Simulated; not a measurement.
# CN (doublet): the correlation ladder at distance N1–C2 = 1.040 Å, 6-31G

Aim: climb from Hartree-Fock through coupled cluster and multireference methods for CN (doublet) at one geometry and basis, and see what each rung misses.

Program: an electronic-structure code, Gaussian basis. Level of theory: 6-31G, core rule «outside noble gas», up to 2 orbitals frozen. These are calculated values, not measurements.

To be run: UHF; CCSD(T) on ROHF; CCSD(T) on UHF; BCCD(T) on ROHF; CISD; CCSDT(Q) on ROHF; CCSDT(Q) on UHF; CISDTQ; CCSDTQ on ROHF; CCSDTQ on UHF; CASSCF and MRCISD+Q, 3 electrons in 3 orbitals; CASSCF and NEVPT2, 3 electrons in 3 orbitals; CASSCF and MRCISD+Q, 9 electrons in 8 orbitals; CASSCF and NEVPT2, 9 electrons in 8 orbitals; Full CI.

27 further runs of the same task are left out: 7 for a known fault of the program, 17 that didn't finish, 3 set aside as unsound or not needed.

**1. The geometry**

The geometry derives from a PBE0/def2-TZVP stationary point (not a proven minimum). One bond is set to the value named and the two fragments are kept rigid.

2 atoms, charge 0, spin multiplicity 2.

Atoms are counted from 1 here; the program's logs count them from 0.

Bond lengths: N1–C2 1.040 Å.

In the tables R marks a restricted open-shell determinant and U an unrestricted one; 'pair' is the active space of 3 electrons in 3 orbitals; 'valence' is the active space of 9 electrons in 8 orbitals; energies count from the table's Hartree-Fock row.

**2. UHF**

File in.yaml:

```yaml
crystal:
  periodic: [false, false, false]
  atoms:
    - {symbol: N, position_ang: [0.000000, 0.000000, 0.000000]}
    - {symbol: C, position_ang: [0.000000, 0.000000, 1.040000]}
basis:
  gaussian: {orbitals: 6-31G}
magnetization: {spin_polarized: true, initial_magnetization: 1}
hamiltonian: {xc: hf}
output: {orbitals: {seedname: orbitals}}
```

On the command line:

```console
dft run in.yaml --threads 1 --pin off --events-out ev --progress --plain --max-ram 2393MiB
```

The log of the run:

```text
Functional definition: HF
  name "HF"
  cite "Fock, Z. Phys. 61, 126 (1930) doi:10.1007/BF01340294"
  parent pbe
  exchange = exact_x
  correlation = 0
259 factors; integrals over basis functions are off by at most 1.7e-4 eV
mean field evaluation 1: about -2504.3257 eV, gradient 1.7e1 eV
mean field evaluation 2: about -2504.3403 eV, gradient 1.7e1 eV
mean field evaluation 4: about -2505.7933 eV, gradient 3.1e0 eV
mean field evaluation 8: about -2506.4607 eV, gradient 8.8e-1 eV
mean field evaluation 16: about -2506.4944 eV, gradient 1.8e-5 eV
a density is far from that of the atoms, so the factors are made again for it
280 factors; integrals over basis functions are off by at most 3.2e-5 eV
mean field evaluation 32: about -2506.4946 eV, gradient 9.9e-6 eV
mean field -2506.49464035 eV, -92.1119790699 hartree, gradient 9.9e-6 eV, S^2 0.890421; 0 other end points of the search recorded, 0 dependent functions left out
reference -2506.49464035 eV, -92.1119790699 hartree; 7, 6 occupied and 11, 12 virtual orbitals, 280 factors
Total energy: -2506.49464035 eV, -92.1119790699 hartree
```

Wall time 0.15 s (1 thread of Arm Neoverse V1, shared host).

From the report: ⟨S²⟩ of the determinant 0.890 (pure doublet: 0.75).

**3. CCSD(T) on ROHF**

File in.yaml:

```yaml
crystal:
  periodic: [false, false, false]
  atoms:
    - {symbol: N, position_ang: [0.000000, 0.000000, 0.000000]}
    - {symbol: C, position_ang: [0.000000, 0.000000, 1.040000]}
basis:
  gaussian: {orbitals: 6-31G}
magnetization: {spin_polarized: false, initial_magnetization: 1}
correlation: {method: ccsd_t, electrons: outside_noble_gas}
output: {forces: true}
```

The command is unchanged.

The log of the run, shortened:

```text
Functional definition: HF
  name "HF"
  cite "Fock, Z. Phys. 61, 126 (1930) doi:10.1007/BF01340294"
  parent pbe
[...]
259 factors; integrals over basis functions are off by at most 1.7e-4 eV
[...]
a density is far from that of the atoms, so the factors are made again for it
280 factors; integrals over basis functions are off by at most 3.2e-5 eV
[...]
mean field -2506.22791449 eV, -92.1021770752 hartree, gradient 2.5e-6 eV, S^2 0.750000; 6 other end points of the search recorded, 0 dependent functions left out
[...]
determinant -2506.22791449 eV, -92.1021770752 hartree, with singles and doubles -2511.30045083 eV, -92.2885893474 hartree
determinant -2504.40178700 eV, -92.0350681279 hartree, with singles and doubles -2508.44868416 eV, -92.1837888553 hartree
2 core orbitals not correlated: weight in the atoms' cores, before any rotation towards them, 1.000 or more for the frozen orbitals, at most 0.000 for the correlated occupied ones
reference -2506.22791449 eV, -92.1021770752 hartree; 5, 4 occupied and 11, 12 virtual orbitals, 280 factors
second order -4.71703681 eV of doubles, -0.04916186 eV of singles
cycle   1  -5.07011749 eV  change    2.4e-3 eV  update   5.6e-3
[...]
cycle  11  -5.07725619 eV  change   -1.8e-6 eV  update   7.4e-7
perturbative correction -0.13960213 eV, -0.0051302838 hartree
[...]
Total energy: -2511.44477281 eV, -92.2938930825 hartree
Atom 0 at     0.000000     0.000000     0.000000 Å, force     0.000000     0.000000   -27.543046 eV/Å
Atom 1 at     0.000000     0.000000     1.040000 Å, force     0.000000     0.000000    27.543046 eV/Å
Dipole moment:     0.000000    -0.000000     0.367904 e Å
```

It took 0.79 s on 1 thread of Arm Neoverse V1, shared host.

From the report: correlation -5.2169 eV; T1 0.051; largest double amplitude 0.09.

**4. CCSD(T) on UHF**

in.yaml: that of step 3 with these lines changed.

```diff
@@ -7,3 +7,3 @@
   gaussian: {orbitals: 6-31G}
-magnetization: {spin_polarized: false, initial_magnetization: 1}
+magnetization: {spin_polarized: true, initial_magnetization: 1}
 correlation: {method: ccsd_t, electrons: outside_noble_gas}
```

Launched as before.

The log of the run, shortened:

```text
Functional definition: HF
  name "HF"
  cite "Fock, Z. Phys. 61, 126 (1930) doi:10.1007/BF01340294"
  parent pbe
[...]
259 factors; integrals over basis functions are off by at most 1.7e-4 eV
[...]
a density is far from that of the atoms, so the factors are made again for it
280 factors; integrals over basis functions are off by at most 3.2e-5 eV
[...]
mean field -2506.49464035 eV, -92.1119790699 hartree, gradient 2.7e-6 eV, S^2 0.890421; 6 other end points of the search recorded, 0 dependent functions left out
determinant -2506.49464035 eV, -92.1119790699 hartree, with singles and doubles -2511.29050321 eV, -92.2882237790 hartree
determinant -2504.42111361 eV, -92.0357783676 hartree, with singles and doubles -2508.44937332 eV, -92.1838141816 hartree
2 core orbitals not correlated: weight in the atoms' cores, before any rotation towards them, 1.000 or more for the frozen orbitals, at most 0.000 for the correlated occupied ones
reference -2506.49464035 eV, -92.1119790699 hartree; 5, 4 occupied and 11, 12 virtual orbitals, 280 factors
second order -4.29497734 eV of doubles, -0.00000000 eV of singles
cycle   1  -4.79811493 eV  change   -2.3e-3 eV  update   6.9e-3
[...]
cycle  11  -4.81420951 eV  change   -2.6e-6 eV  update   5.3e-7
perturbative correction -0.12745917 eV, -0.0046840380 hartree
[...]
Total energy: -2511.43630903 eV, -92.2935820441 hartree
Atom 0 at     0.000000     0.000000     0.000000 Å, force    -0.000000    -0.000000   -27.447714 eV/Å
Atom 1 at     0.000000     0.000000     1.040000 Å, force    -0.000000     0.000000    27.447714 eV/Å
Dipole moment:     0.000000    -0.000000     0.370179 e Å
```

It took 1.2 s on 1 thread of Arm Neoverse V1, shared host.

From the report: ⟨S²⟩ of the determinant 0.890 (pure doublet: 0.75); correlation -4.9417 eV; T1 0.059; largest double amplitude 0.09.

**5. BCCD(T) on ROHF**

File in.yaml:

```yaml
crystal:
  periodic: [false, false, false]
  atoms:
    - {symbol: N, position_ang: [0.000000, 0.000000, 0.000000]}
    - {symbol: C, position_ang: [0.000000, 0.000000, 1.040000]}
basis:
  gaussian: {orbitals: 6-31G}
magnetization: {spin_polarized: false, initial_magnetization: 1}
correlation: {method: bccd_t, electrons: outside_noble_gas}
```

Same command.

The log of the run, shortened:

```text
Functional definition: HF
  name "HF"
  cite "Fock, Z. Phys. 61, 126 (1930) doi:10.1007/BF01340294"
  parent pbe
[...]
259 factors; integrals over basis functions are off by at most 1.7e-4 eV
[...]
a density is far from that of the atoms, so the factors are made again for it
280 factors; integrals over basis functions are off by at most 3.2e-5 eV
[...]
mean field -2506.22791449 eV, -92.1021770752 hartree, gradient 2.5e-6 eV, S^2 0.750000; 6 other end points of the search recorded, 0 dependent functions left out
[...]
determinant -2506.22791449 eV, -92.1021770752 hartree, with singles and doubles -2511.30045083 eV, -92.2885893474 hartree
determinant -2504.40178700 eV, -92.0350681279 hartree, with singles and doubles -2508.44868416 eV, -92.1837888553 hartree
2 core orbitals not correlated: weight in the atoms' cores, before any rotation towards them, 1.000 or more for the frozen orbitals, at most 0.000 for the correlated occupied ones
reference -2506.22791449 eV, -92.1021770752 hartree; 5, 4 occupied and 11, 12 virtual orbitals, 280 factors
second order -4.71703681 eV of doubles, -0.04916186 eV of singles
cycle   1  -5.02842895 eV  change    4.4e-2 eV  update   2.0e-2
[...]
cycle  12  -5.02487560 eV  change    3.5e-6 eV  update   2.0e-6
perturbative correction -0.19332759 eV, -0.0071046579 hartree
Total energy: -2511.44611768 eV, -92.2939425053 hartree
```

Run time: 0.78 s. Hardware: 1 thread of Arm Neoverse V1, shared host.

From the report: correlation -5.2182 eV; largest double amplitude 0.09.

**6. CISD**

in.yaml: that of step 5 with these lines changed.

```diff
@@ -8,2 +8,2 @@
 magnetization: {spin_polarized: false, initial_magnetization: 1}
-correlation: {method: bccd_t, electrons: outside_noble_gas}
+correlation: {active_space: {ras: {orbitals: [4, 1, 11], electrons: 9, max_holes: 2, max_particles: 2}, fixed_orbitals: true}}
```

The command is unchanged.

The log of the run, shortened:

```text
Functional definition: HF
  name "HF"
  cite "Fock, Z. Phys. 61, 126 (1930) doi:10.1007/BF01340294"
  parent pbe
[...]
259 factors; integrals over basis functions are off by at most 1.7e-4 eV
[...]
a density is far from that of the atoms, so the factors are made again for it
280 factors; integrals over basis functions are off by at most 3.2e-5 eV
[...]
mean field -2506.22791449 eV, -92.1021770752 hartree, gradient 2.5e-6 eV, S^2 0.750000; 6 other end points of the search recorded, 0 dependent functions left out
reference -2506.22791449 eV, -92.1021770752 hartree; 7, 6 occupied and 11, 12 virtual orbitals, 280 factors
state -2510.96489009 eV, -92.2762577176 hartree
Total energy: -2510.96489009 eV, -92.2762577176 hartree
```

It took 0.73 s on 1 thread of Arm Neoverse V1, shared host.

From the report: 1,454 determinants.

**7. CCSDT(Q) on ROHF**

in.yaml: that of step 6 with these lines changed.

```diff
@@ -8,2 +8,2 @@
 magnetization: {spin_polarized: false, initial_magnetization: 1}
-correlation: {active_space: {ras: {orbitals: [4, 1, 11], electrons: 9, max_holes: 2, max_particles: 2}, fixed_orbitals: true}}
+correlation: {method: ccsdt_q, electrons: outside_noble_gas}
```

Same command.

The log of the run, shortened:

```text
Functional definition: HF
  name "HF"
  cite "Fock, Z. Phys. 61, 126 (1930) doi:10.1007/BF01340294"
  parent pbe
[...]
406 factors; integrals over basis functions are off by at most 3.5e-8 eV
[...]
mean field -2506.22792214 eV, -92.1021773564 hartree, gradient 3.2e-6 eV, S^2 0.750000; 5 other end points of the search recorded, 0 dependent functions left out
[...]
determinant -2506.22792214 eV, -92.1021773564 hartree, with singles and doubles -2511.30046318 eV, -92.2885898013 hartree
determinant -2504.40179432 eV, -92.0350683968 hartree, with singles and doubles -2508.44869498 eV, -92.1837892529 hartree
2 core orbitals not correlated: weight in the atoms' cores, before any rotation towards them, 1.000 or more for the frozen orbitals, at most 0.000 for the correlated occupied ones
reference -2506.22792214 eV, -92.1021773564 hartree; 5, 4 occupied and 11, 12 virtual orbitals, 406 factors
second order -4.71704253 eV of doubles, -0.04916187 eV of singles
cycle   1  -4.68222118 eV  change    8.7e-2 eV  update   8.7e-2
[...]
cycle  17  -5.23791584 eV  change    1.4e-7 eV  update   7.7e-7
perturbative correction -0.02575944 eV, -0.0009466419 hartree
Total energy: -2511.49159741 eV, -92.2956138548 hartree
```

Wall time 3.4 s (1 thread of Arm Neoverse V1, shared host).

From the report: correlation -5.2637 eV; T1 0.049; largest double amplitude 0.09.

**8. CCSDT(Q) on UHF**

in.yaml: that of step 7 with these lines changed.

```diff
@@ -7,3 +7,3 @@
   gaussian: {orbitals: 6-31G}
-magnetization: {spin_polarized: false, initial_magnetization: 1}
+magnetization: {spin_polarized: true, initial_magnetization: 1}
 correlation: {method: ccsdt_q, electrons: outside_noble_gas}
```

Same command.

The log of the run, shortened:

```text
Functional definition: HF
  name "HF"
  cite "Fock, Z. Phys. 61, 126 (1930) doi:10.1007/BF01340294"
  parent pbe
[...]
406 factors; integrals over basis functions are off by at most 3.5e-8 eV
[...]
mean field -2506.49464829 eV, -92.1119793617 hartree, gradient 2.0e-6 eV, S^2 0.890421; 5 other end points of the search recorded, 0 dependent functions left out
determinant -2506.49464829 eV, -92.1119793617 hartree, with singles and doubles -2511.29051551 eV, -92.2882242312 hartree
determinant -2504.42112096 eV, -92.0357786376 hartree, with singles and doubles -2508.44938429 eV, -92.1838145844 hartree
2 core orbitals not correlated: weight in the atoms' cores, before any rotation towards them, 1.000 or more for the frozen orbitals, at most 0.000 for the correlated occupied ones
reference -2506.49464829 eV, -92.1119793617 hartree; 5, 4 occupied and 11, 12 virtual orbitals, 406 factors
second order -4.29498211 eV of doubles, -0.00000000 eV of singles
cycle   1  -4.29287162 eV  change    2.1e-3 eV  update   8.6e-2
[...]
cycle  18  -4.97079279 eV  change    1.8e-7 eV  update   2.9e-7
perturbative correction -0.02866920 eV, -0.0010535736 hartree
Total energy: -2511.49411028 eV, -92.2957062008 hartree
```

Wall time 3.5 s (1 thread of Arm Neoverse V1, shared host).

From the report: ⟨S²⟩ of the determinant 0.890 (pure doublet: 0.75); correlation -4.9995 eV; T1 0.060; largest double amplitude 0.09.

**9. CISDTQ**

File in.yaml:

```yaml
crystal:
  periodic: [false, false, false]
  atoms:
    - {symbol: N, position_ang: [0.000000, 0.000000, 0.000000]}
    - {symbol: C, position_ang: [0.000000, 0.000000, 1.040000]}
basis:
  gaussian: {orbitals: 6-31G}
magnetization: {spin_polarized: false, initial_magnetization: 1}
correlation: {active_space: {ras: {orbitals: [4, 1, 11], electrons: 9, max_holes: 4, max_particles: 4}, fixed_orbitals: true}}
```

Launched as before.

The log of the run, shortened:

```text
Functional definition: HF
  name "HF"
  cite "Fock, Z. Phys. 61, 126 (1930) doi:10.1007/BF01340294"
  parent pbe
[...]
259 factors; integrals over basis functions are off by at most 1.7e-4 eV
[...]
a density is far from that of the atoms, so the factors are made again for it
280 factors; integrals over basis functions are off by at most 3.2e-5 eV
[...]
mean field -2506.22791449 eV, -92.1021770752 hartree, gradient 2.5e-6 eV, S^2 0.750000; 6 other end points of the search recorded, 0 dependent functions left out
reference -2506.22791449 eV, -92.1021770752 hartree; 7, 6 occupied and 11, 12 virtual orbitals, 280 factors
state -2511.46762480 eV, -92.2947328775 hartree
Total energy: -2511.46762480 eV, -92.2947328775 hartree
```

Wall time 3 s (1 thread of Arm Neoverse V1, shared host).

From the report: 130,958 determinants.

**10. CCSDTQ on ROHF**

in.yaml: that of step 9 with these lines changed.

```diff
@@ -8,2 +8,2 @@
 magnetization: {spin_polarized: false, initial_magnetization: 1}
-correlation: {active_space: {ras: {orbitals: [4, 1, 11], electrons: 9, max_holes: 4, max_particles: 4}, fixed_orbitals: true}}
+correlation: {method: ccsdtq, electrons: outside_noble_gas}
```

The command is unchanged.

The log of the run, shortened:

```text
Functional definition: HF
  name "HF"
  cite "Fock, Z. Phys. 61, 126 (1930) doi:10.1007/BF01340294"
  parent pbe
[...]
406 factors; integrals over basis functions are off by at most 3.5e-8 eV
[...]
mean field -2506.22792214 eV, -92.1021773564 hartree, gradient 3.2e-6 eV, S^2 0.750000; 5 other end points of the search recorded, 0 dependent functions left out
[...]
determinant -2506.22792214 eV, -92.1021773564 hartree, with singles and doubles -2511.30046318 eV, -92.2885898013 hartree
determinant -2504.40179432 eV, -92.0350683968 hartree, with singles and doubles -2508.44869498 eV, -92.1837892529 hartree
2 core orbitals not correlated: weight in the atoms' cores, before any rotation towards them, 1.000 or more for the frozen orbitals, at most 0.000 for the correlated occupied ones
reference -2506.22792214 eV, -92.1021773564 hartree; 5, 4 occupied and 11, 12 virtual orbitals, 406 factors
second order -4.71704253 eV of doubles, -0.04916187 eV of singles
cycle   1  -4.68222118 eV  change    8.7e-2 eV  update   8.7e-2
[...]
cycle  20  -5.26098221 eV  change   -3.4e-7 eV  update   1.8e-7
Total energy: -2511.48890435 eV, -92.2955148864 hartree
```

It took 27 s on 1 thread of Arm Neoverse V1, shared host; peak memory 0.29 GiB.

From the report: correlation -5.2610 eV; T1 0.048; largest double amplitude 0.09.

**11. CCSDTQ on UHF**

in.yaml: that of step 10 with these lines changed.

```diff
@@ -7,3 +7,3 @@
   gaussian: {orbitals: 6-31G}
-magnetization: {spin_polarized: false, initial_magnetization: 1}
+magnetization: {spin_polarized: true, initial_magnetization: 1}
 correlation: {method: ccsdtq, electrons: outside_noble_gas}
```

Launched as before.

The log of the run, shortened:

```text
Functional definition: HF
  name "HF"
  cite "Fock, Z. Phys. 61, 126 (1930) doi:10.1007/BF01340294"
  parent pbe
[...]
406 factors; integrals over basis functions are off by at most 3.5e-8 eV
[...]
mean field -2506.49464829 eV, -92.1119793617 hartree, gradient 2.0e-6 eV, S^2 0.890421; 5 other end points of the search recorded, 0 dependent functions left out
determinant -2506.49464829 eV, -92.1119793617 hartree, with singles and doubles -2511.29051551 eV, -92.2882242312 hartree
determinant -2504.42112096 eV, -92.0357786376 hartree, with singles and doubles -2508.44938429 eV, -92.1838145844 hartree
2 core orbitals not correlated: weight in the atoms' cores, before any rotation towards them, 1.000 or more for the frozen orbitals, at most 0.000 for the correlated occupied ones
reference -2506.49464829 eV, -92.1119793617 hartree; 5, 4 occupied and 11, 12 virtual orbitals, 406 factors
second order -4.29498211 eV of doubles, -0.00000000 eV of singles
cycle   1  -4.29287162 eV  change    2.1e-3 eV  update   8.6e-2
[...]
cycle  21  -4.99444688 eV  change   -2.0e-7 eV  update   2.0e-7
Total energy: -2511.48909518 eV, -92.2955218993 hartree
```

It took 31 s on 1 thread of Arm Neoverse V1, shared host; peak memory 0.3 GiB.

From the report: ⟨S²⟩ of the determinant 0.890 (pure doublet: 0.75); correlation -4.9944 eV; T1 0.059; largest double amplitude 0.09.

**12. CASSCF and MRCISD+Q, 3 electrons in 3 orbitals**

File in.yaml:

```yaml
crystal:
  periodic: [false, false, false]
  atoms:
    - {symbol: N, position_ang: [0.000000, 0.000000, 0.000000]}
    - {symbol: C, position_ang: [0.000000, 0.000000, 1.040000]}
basis:
  gaussian: {orbitals: 6-31G}
magnetization: {spin_polarized: false, initial_magnetization: 1}
correlation: {method: fic_mrcisd_q, electrons: outside_noble_gas, active_space: {window: {electrons: 3, orbitals: 3}}}
```

The command is unchanged.

The log of the run, shortened:

```text
Functional definition: HF
  name "HF"
  cite "Fock, Z. Phys. 61, 126 (1930) doi:10.1007/BF01340294"
  parent pbe
[...]
259 factors; integrals over basis functions are off by at most 1.7e-4 eV
[...]
a density is far from that of the atoms, so the factors are made again for it
280 factors; integrals over basis functions are off by at most 3.2e-5 eV
[...]
mean field -2506.22791449 eV, -92.1021770752 hartree, gradient 2.5e-6 eV, S^2 0.750000; 6 other end points of the search recorded, 0 dependent functions left out
reference -2506.22791449 eV, -92.1021770752 hartree; 7, 6 occupied and 11, 12 virtual orbitals, 280 factors
state -2507.05933732 eV, -92.1327313008 hartree
contracted CI cycle   1: correlation 0.00000000 eV, 0.0000000000 hartree, residual 1.73e1 eV
contracted CI cycle   2: correlation -3.73297918 eV, -0.1371844545 hartree, residual 3.44e0 eV
contracted CI cycle   3: correlation -3.95720549 eV, -0.1454246194 hartree, residual 1.23e0 eV
contracted CI cycle   4: correlation -3.99052333 eV, -0.1466490275 hartree, residual 5.35e-1 eV
contracted CI cycle   5: correlation -3.99977291 eV, -0.1469889433 hartree, residual 3.79e-1 eV
contracted CI cycle   6: correlation -4.00402530 eV, -0.1471452157 hartree, residual 1.98e-1 eV
contracted CI cycle   7: correlation -4.00492256 eV, -0.1471781894 hartree, residual 6.15e-2 eV
contracted CI cycle   8: correlation -4.00499083 eV, -0.1471806984 hartree, residual 1.44e-2 eV
contracted CI cycle   9: correlation -4.00499444 eV, -0.1471808308 hartree, residual 4.05e-3 eV
contracted CI cycle  10: correlation -4.00499472 eV, -0.1471808414 hartree, residual 1.12e-3 eV
state -2507.05933732 eV, -92.1327313008 hartree; corrected -2511.40921582 eV, -92.2925863871 hartree
Total energy: -2511.40921582 eV, -92.2925863871 hartree
```

It took 0.64 s on 1 thread of Arm Neoverse V1, shared host.

From the report: 5 determinants; active occupations 1.94, 1.00, 0.06.

**13. CASSCF and NEVPT2, 3 electrons in 3 orbitals**

File in.yaml:

```yaml
crystal:
  periodic: [false, false, false]
  atoms:
    - {symbol: N, position_ang: [0.000000, 0.000000, 0.000000]}
    - {symbol: C, position_ang: [0.000000, 0.000000, 1.040000]}
basis:
  gaussian: {orbitals: 6-31G}
magnetization: {spin_polarized: false, initial_magnetization: 1}
correlation: {method: sc_nevpt2, electrons: outside_noble_gas, active_space: {window: {electrons: 3, orbitals: 3}}}
```

Launched as before.

The log of the run, shortened:

```text
Functional definition: HF
  name "HF"
  cite "Fock, Z. Phys. 61, 126 (1930) doi:10.1007/BF01340294"
  parent pbe
[...]
259 factors; integrals over basis functions are off by at most 1.7e-4 eV
[...]
a density is far from that of the atoms, so the factors are made again for it
280 factors; integrals over basis functions are off by at most 3.2e-5 eV
[...]
mean field -2506.22791449 eV, -92.1021770752 hartree, gradient 2.5e-6 eV, S^2 0.750000; 6 other end points of the search recorded, 0 dependent functions left out
reference -2506.22791449 eV, -92.1021770752 hartree; 7, 6 occupied and 11, 12 virtual orbitals, 280 factors
state -2507.05933732 eV, -92.1327313008 hartree
state -2507.05933732 eV, -92.1327313008 hartree; corrected -2511.02828234 eV, -92.2785873400 hartree
Total energy: -2511.02828234 eV, -92.2785873400 hartree
```

Wall time 0.39 s (1 thread of Arm Neoverse V1, shared host).

From the report: 5 determinants; active occupations 1.94, 1.00, 0.06.

(Part 1 of 2 ends here.)
